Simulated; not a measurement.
Rock-salt CaTe, treated with revPBE (plane waves, PAW).

Run with plane-wave cutoff 520 eV, 10×10×10 k mesh, Fermi–Dirac smearing 0.01 eV, scalar-relativistic PAW data made under PBE.

Equation-of-state points:

```
V (Å³/atom)  E − E_lowest (meV/atom)  P (GPa)
-----------  -----------------------  -------
31.709                         14.38    2.403
32.383                          6.16    1.518
33.058                          1.48    0.718
33.733                          0.00   -0.004
34.407                          1.41   -0.656
35.082                          5.44   -1.246
35.756                         11.83   -1.779
```

### Question
Estimate the bulk modulus from the pressures at 33.058 and 34.407 Å³/atom, and compare it with a fit to all energies.

### Answer
B = −V dP/dV. Between V = 33.058 and 34.407 Å³/atom, dP/dV = (-0.656 − (0.718))/(34.407 − 33.058) = -1.02 GPa per Å³/atom; at the midpoint 33.733 Å³/atom this gives B ≈ 34.4 GPa. The third-order Birch–Murnaghan fit gives V0 = 33.729 Å³/atom, B0 = 34.3 GPa, B′ = 4.1, which lies within 1 % of that estimate.

Measured, for comparison: bulk modulus 41.8 GPa (temperature not stated, not corrected to a static lattice; as tabulated in Roshan et al. (2021), arXiv:2110.13857); equilibrium volume per atom 31.98 Å³/atom (room temperature, not corrected to a static lattice; as tabulated in Lucero et al. (2012), arXiv:1111.4515). Computed (rounded) less measured: bulk modulus -18 %, equilibrium volume per atom +5.5 %.

Spin–orbit coupling is not included.

The computed numbers hold no vibrational or temperature effects.

Computing time: very roughly 60 core-seconds.
